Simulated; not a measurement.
# AlNH (sextet): one geometry, many settings

What do other methods and options give for AlNH (sextet) at this geometry, and how long do they take?

The runs use an electronic-structure code, Gaussian basis; the settings change from run to run.

32 further runs of the same task are left out: 8 for a known fault of the program, 7 that didn't finish, 17 set aside as unsound or not needed.

### Step 1. The system

The geometry is a PBE0/def2-TZVP stationary point (not a proven minimum) of the parent state, kept for this charge and spin.

3 atoms, charge 0, spin multiplicity 6.

Atoms are counted from 1 here; the program's logs count them from 0.

Bond lengths: Al1–N2 1.919 Å, Al1–H3 1.612 Å. Angles: N2–Al1–H3 112.5°.

### Step 2. NEVPT2(5,6)/6-31G

The input, in.yaml:

```yaml
crystal:
  periodic: [false, false, false]
  atoms:
    - {symbol: Al, position_ang: [0.000000, -0.104664, 0.617425]}
    - {symbol: N, position_ang: [0.000000, 0.107524, -1.289743]}
    - {symbol: H, position_ang: [0.000000, 1.307572, 1.394905]}
basis:
  gaussian: {orbitals: 6-31G}
magnetization: {spin_polarized: false, initial_magnetization: 5}
correlation: {method: sc_nevpt2, electrons: valence, active_space: {window: {electrons: 5, orbitals: 6}}}
```

Command:

```bash
dft run in.yaml --threads 1 --pin off --events-out ev --progress --plain --max-ram 2393MiB
```

Log:

```text
Functional definition: HF
  name "HF"
  cite "Fock, Z. Phys. 61, 126 (1930) doi:10.1007/BF01340294"
  parent pbe
  exchange = exact_x
  correlation = 0
302 factors; integrals over basis functions are off by at most 1.5e-4 eV
mean field evaluation 1: about -8071.6358 eV, gradient 1.3e1 eV
mean field evaluation 2: about -8071.6999 eV, gradient 1.3e1 eV
mean field evaluation 4: about -8073.4262 eV, gradient 3.4e0 eV
mean field evaluation 8: about -8073.6749 eV, gradient 7.4e-1 eV
mean field evaluation 16: about -8073.6804 eV, gradient 1.3e-6 eV
mean field -8073.68037056 eV, -296.7022810809 hartree, gradient 1.4e-6 eV, S^2 8.750000; 0 other end points of the search recorded, 0 dependent functions left out
reference -8073.68037056 eV, -296.7022810809 hartree; 13, 8 occupied and 11, 16 virtual orbitals, 302 factors
state -8073.68037056 eV, -296.7022810809 hartree
state -8073.68037056 eV, -296.7022810809 hartree; corrected -8075.01691045 eV, -296.7513980159 hartree
WARN: 1 active orbitals are nearly empty or full. The corrections depend on them more than the energy does, and are more stable in an active space without them
Total energy: -8075.01691045 eV, -296.7513980159 hartree
```

It took 0.39 s on 1 thread of Arm Neoverse V1, shared host.

From the report: 4 determinants; active occupations 1.00, 1.00, 1.00, 1.00, 1.00, 0.00. The report marks this result as in doubt.

### Step 3. HF/cc-pVDZ

in.yaml: that of step 2 with these lines changed.

```diff
@@ -7,4 +7,6 @@
 basis:
-  gaussian: {orbitals: 6-31G}
+  gaussian: {orbitals: cc-pVDZ}
 magnetization: {spin_polarized: false, initial_magnetization: 5}
-correlation: {method: sc_nevpt2, electrons: valence, active_space: {window: {electrons: 5, orbitals: 6}}}
+hamiltonian: {xc: hf}
+accuracy: high
+output: {orbitals: {seedname: orbitals}}
```

Same command.

Log:

```text
Functional definition: HF
  name "HF"
  cite "Fock, Z. Phys. 61, 126 (1930) doi:10.1007/BF01340294"
  parent pbe
  exchange = exact_x
  correlation = 0
751 factors; integrals over basis functions are off by at most 3.1e-9 eV
mean field evaluation 1: about -8072.6842 eV, gradient 1.3e1 eV
mean field evaluation 2: about -8072.6897 eV, gradient 1.3e1 eV
mean field evaluation 4: about -8074.3916 eV, gradient 3.7e0 eV
mean field evaluation 8: about -8074.7089 eV, gradient 3.7e-1 eV
mean field evaluation 16: about -8074.7117 eV, gradient 2.5e-8 eV
mean field -8074.71174670 eV, -296.7401834551 hartree, gradient 2.5e-8 eV, S^2 8.750000; 0 other end points of the search recorded, 0 dependent functions left out
reference -8074.71174670 eV, -296.7401834551 hartree; 13, 8 occupied and 24, 29 virtual orbitals, 751 factors
Total energy: -8074.71174670 eV, -296.7401834551 hartree
```

It took 0.42 s on 1 thread of Arm Neoverse V1, shared host.

### Step 4. NEVPT4(SD)(5,6)/cc-pVDZ

in.yaml: that of step 3 with these lines changed.

```diff
@@ -9,4 +9,2 @@
 magnetization: {spin_polarized: false, initial_magnetization: 5}
-hamiltonian: {xc: hf}
-accuracy: high
-output: {orbitals: {seedname: orbitals}}
+correlation: {method: fic_nevpt4_sd, electrons: outside_noble_gas, active_space: {window: {electrons: 5, orbitals: 6}}}
```

The command is unchanged.

Log, cut to the lines that bear on the results:

```text
Functional definition: HF
  name "HF"
  cite "Fock, Z. Phys. 61, 126 (1930) doi:10.1007/BF01340294"
  parent pbe
[...]
360 factors; integrals over basis functions are off by at most 1.0e-3 eV
[...]
mean field -8074.71164357 eV, -296.7401796650 hartree, gradient 2.2e-6 eV, S^2 8.750000; 3 other end points of the search recorded, 0 dependent functions left out
reference -8074.71164357 eV, -296.7401796650 hartree; 13, 8 occupied and 24, 29 virtual orbitals, 360 factors
state -8074.71164357 eV, -296.7401796650 hartree
state -8074.71164357 eV, -296.7401796650 hartree; corrected -8078.66140469 eV, -296.8853307090 hartree
WARN: 1 active orbitals are nearly empty or full. The corrections depend on them more than the energy does, and are more stable in an active space without them
Total energy: -8078.66140469 eV, -296.8853307090 hartree
```

Wall time 1.3 s (1 thread of Arm Neoverse V1, shared host).

From the report: 4 determinants; active occupations 1.00, 1.00, 1.00, 1.00, 1.00, 0.00. The report marks this result as in doubt.

### Step 5. CCSD(T) on ROHF/cc-pVDZ

The input, in.yaml:

```yaml
crystal:
  periodic: [false, false, false]
  atoms:
    - {symbol: Al, position_ang: [0.000000, -0.104664, 0.617425]}
    - {symbol: N, position_ang: [0.000000, 0.107524, -1.289743]}
    - {symbol: H, position_ang: [0.000000, 1.307572, 1.394905]}
basis:
  gaussian: {orbitals: cc-pVDZ, fitting: {mean_field: def2-universal-jkfit}, point_charges: [{charge: -1.00, position_ang: [2.645, 0.959, 0.437]}]}
magnetization: {spin_polarized: false, initial_magnetization: 5}
hamiltonian: {pseudopotentials: {relativity: none}}
correlation: {method: ccsd_t, electrons: outside_noble_gas}
output: {forces: true}
```

The command is unchanged.

Log, cut to the lines that bear on the results:

```text
Functional definition: HF
  name "HF"
  cite "Fock, Z. Phys. 61, 126 (1930) doi:10.1007/BF01340294"
  parent pbe
[...]
223 factors; integrals over basis functions are off by at most 4.2e-1 eV
[...]
mean field -8075.09051344 eV, -296.7541028761 hartree, gradient 2.4e-6 eV, S^2 8.750000; 4 other end points of the search recorded, 0 dependent functions left out
determinant -8075.09051344 eV, -296.7541028761 hartree, with singles and doubles -8079.11829287 eV, -296.9021210399 hartree
determinant -8073.30124658 eV, -296.6883485315 hartree, with singles and doubles -8077.39438702 eV, -296.8387686683 hartree
6 core orbitals not correlated: weight in the atoms' cores, before any rotation towards them, 1.000 or more for the frozen orbitals, at most 0.000 for the correlated occupied ones
reference -8075.09051344 eV, -296.7541028761 hartree; 7, 2 occupied and 24, 29 virtual orbitals, 223 factors
second order -3.02802365 eV of doubles, -0.07638531 eV of singles
cycle   1  -4.02687756 eV  change    9.0e-4 eV  update   2.8e-3
[...]
cycle  13  -4.03101431 eV  change   -2.9e-7 eV  update   5.0e-7
perturbative correction -0.09029422 eV, -0.0033182512 hartree
[...]
Total energy: -8079.21182197 eV, -296.9055581710 hartree
Atom 0 at     0.000000    -0.104664     0.617425 Å, force     0.092776    -1.016602     4.228970 eV/Å
Atom 1 at     0.000000     0.107524    -1.289743 Å, force     0.581711     0.863286    -3.774870 eV/Å
Atom 2 at     0.000000     1.307572     1.394905 Å, force     0.165242     0.356113    -0.140511 eV/Å
Dipole moment:     0.620303     0.206947    -0.486833 e Å
```

Wall time 1.5 s (1 thread of Arm Neoverse V1, shared host).

From the report: correlation -4.1213 eV; T1 0.054; largest double amplitude 0.05.

### Step 6. BCCD on ROHF/cc-pVDZ

The input, in.yaml:

```yaml
crystal:
  periodic: [false, false, false]
  atoms:
    - {symbol: Al, position_ang: [0.000000, -0.104664, 0.617425]}
    - {symbol: N, position_ang: [0.000000, 0.107524, -1.289743]}
    - {symbol: H, position_ang: [0.000000, 1.307572, 1.394905]}
basis:
  gaussian: {orbitals: cc-pVDZ}
magnetization: {spin_polarized: false, initial_magnetization: 5}
correlation: {method: bccd, electrons: valence, diis_vectors: 2}
```

Same command.

Log, cut to the lines that bear on the results:

```text
Functional definition: HF
  name "HF"
  cite "Fock, Z. Phys. 61, 126 (1930) doi:10.1007/BF01340294"
  parent pbe
[...]
360 factors; integrals over basis functions are off by at most 1.0e-3 eV
[...]
mean field -8074.71164357 eV, -296.7401796650 hartree, gradient 2.2e-6 eV, S^2 8.750000; 3 other end points of the search recorded, 0 dependent functions left out
determinant -8074.71164357 eV, -296.7401796650 hartree, with singles and doubles -8078.72061508 eV, -296.8875066506 hartree
determinant -8072.30490640 eV, -296.6517337054 hartree, with singles and doubles -8076.48457884 eV, -296.8053338347 hartree
6 core orbitals not correlated: weight in the atoms' cores, before any rotation towards them, 1.000 or more for the frozen orbitals, at most 0.000 for the correlated occupied ones
reference -8074.71164357 eV, -296.7401796650 hartree; 7, 2 occupied and 24, 29 virtual orbitals, 360 factors
second order -3.03266799 eV of doubles, -0.07360699 eV of singles
cycle   1  -4.01894030 eV  change   -1.0e-2 eV  update   1.7e-2
[...]
cycle  12  -4.00966959 eV  change    3.2e-6 eV  update   6.1e-6
Total energy: -8078.72131316 eV, -296.8875323046 hartree
```

It took 1.3 s on 1 thread of Arm Neoverse V1, shared host.

From the report: correlation -4.0097 eV; largest double amplitude 0.06.

### Step 7. CCSDT(Q)/B on ROHF/6-31G

in.yaml: that of step 6 with these lines changed.

```diff
@@ -7,4 +7,4 @@
 basis:
-  gaussian: {orbitals: cc-pVDZ}
+  gaussian: {orbitals: 6-31G}
 magnetization: {spin_polarized: false, initial_magnetization: 5}
-correlation: {method: bccd, electrons: valence, diis_vectors: 2}
+correlation: {method: ccsdt_q_b, electrons: all}
```

Launched as before.

Log, cut to the lines that bear on the results:

```text
Functional definition: HF
  name "HF"
  cite "Fock, Z. Phys. 61, 126 (1930) doi:10.1007/BF01340294"
  parent pbe
[...]
515 factors; integrals over basis functions are off by at most 1.0e-7 eV
[...]
mean field -8073.68057008 eV, -296.7022884133 hartree, gradient 2.1e-6 eV, S^2 8.750000; 1 other end points of the search recorded, 0 dependent functions left out
[...]
determinant -8073.68057008 eV, -296.7022884133 hartree, with singles and doubles -8075.75545311 eV, -296.7785389580 hartree
determinant -8071.30133543 eV, -296.6148531526 hartree, with singles and doubles -8073.54315039 eV, -296.6972383326 hartree
reference -8073.68057008 eV, -296.7022884133 hartree; 13, 8 occupied and 11, 16 virtual orbitals, 515 factors
second order -1.43044603 eV of doubles, -0.06717845 eV of singles
cycle   1  -1.82764974 eV  change   -3.3e-1 eV  update   5.9e-2
[...]
cycle  17  -2.12878029 eV  change    3.5e-7 eV  update   1.3e-6
perturbative correction -0.00119904 eV, -0.0000440640 hartree
Total energy: -8075.81054941 eV, -296.7805637099 hartree
```

Wall time 16 s (1 thread of Arm Neoverse V1, shared host); peak memory 0.48 GiB.

From the report: correlation -2.1300 eV; T1 0.028; largest double amplitude 0.07.

### Step 8. All runs side by side

Where basis and cores are those of an earlier UCCSDT(Q)/cc-pVDZ run (-8078.8440 eV), and the state is the same kind, the miss against it is given. † marks a result that the program doubts.

| level | correlated | functions | energy (eV) | from UCCSDT(Q) (meV) | time |
| --- | --- | --- | --- | --- | --- |
| NEVPT2(5,6)/6-31G † | valence | 24 | -8075.0169 |  | 0.39 s |
| HF/cc-pVDZ |  | 37 | -8074.7117 | 4132.3 | 0.42 s |
| NEVPT4(SD)(5,6)/cc-pVDZ † | outside noble gas | 37 | -8078.6614 | 182.6 | 1.3 s |
| CCSD(T) on ROHF/cc-pVDZ (beside a point charge) | outside noble gas | 37 | -8079.2118 |  | 1.5 s |
| BCCD on ROHF/cc-pVDZ | valence | 37 | -8078.7213 | 122.7 | 1.3 s |
| CCSDT(Q)/B on ROHF/6-31G | all | 24 | -8075.8105 |  | 16 s |

### Step 9. What came out

| quantity | value |
| --- | --- |
| runs | 6 |
| quickest | NEVPT2(5,6)/6-31G †, 0.39 s |
| slowest | CCSDT(Q)/B on ROHF/6-31G, 16 s |

**Reading.** Total energies in different bases, with other cores or another treatment of relativity can't be set against each other. CCSDT(Q)/B on ROHF/6-31G took 40 times as long as NEVPT2(5,6)/6-31G †; the jobs differ in more than the method. Among the correlated runs with a miss given, it spans +123 to +183 meV. Hartree-Fock, CASSCF and CASCI lack dynamic correlation by design.
